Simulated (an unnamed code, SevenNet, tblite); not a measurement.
# 2H MoS2: properties by level of theory

Reference values: lattice constant a 3.16 Å (measured, 300 K, no zero-point or thermal correction; as tabulated in arXiv:1605.07067); lattice parameter c 12.294 Å (measured, 300 K, no zero-point or thermal correction; as tabulated in arXiv:1605.07067).

| level (code) | lattice constant a (Å) | c axis length (Å) |
|---|---|---|
| GFN1-xTB (tblite) | 3.285 | 11.659 |
| SevenNet-l3i5 | ? | 14.661 |
| PBEsol (unnamed code) | ? | ? |
| HSE06 (unnamed code) | ? | 14.337 |

Q: Some entries are withheld; supply them.

A: 
- SevenNet-l3i5, lattice constant a (Å): 3.189
- PBEsol (unnamed code), lattice constant a (Å): 3.141
- PBEsol (unnamed code), c axis length (Å): 12.578
- HSE06 (unnamed code), lattice constant a (Å): 3.150

Differences from the reference values (errors of the level alone only where the reference is corrected to a static lattice):

```json
[
 {"level": "GFN1-xTB", "lattice constant a (%)": "+3.96", "lattice parameter c (%)": "-5.17"},
 {"level": "SevenNet-l3i5", "lattice constant a (%)": "+0.92", "lattice parameter c (%)": "+19.3"},
 {"level": "PBEsol", "lattice constant a (%)": "-0.60", "lattice parameter c (%)": "+2.31"},
 {"level": "HSE06", "lattice constant a (%)": "-0.32", "lattice parameter c (%)": "+16.6"}
]
```

Nearest: lattice constant a, not ranked (reference at room or unstated temperature); lattice parameter c, not ranked (reference at room or unstated temperature). Values with a doubt, or to which a potential was fitted, aren't ranked.

Machine-learned potentials (SevenNet-l3i5) are trained on DFT data: a solid inside that data is no test of them.

Caveats: the cell comes from a level without a dispersion term, which matters for the spacing of layers, chains or molecules (PBEsol, HSE06, and SevenNet-l3i5 through its PBE training data); the method was fitted mainly to molecules (GFN1-xTB); the run uses a supercell at the zone centre in place of a k mesh (GFN1-xTB). The unnamed code's density-functional and Hartree–Fock values are scalar-relativistic unless marked +SOC, with PAW data made under PBE.

The crystal itself was run without spin with PBEsol, HSE06; a magnetic state was not tried in these runs.

Differences are worked out from the printed values.

Static lattice: no zero-point or thermal effects.
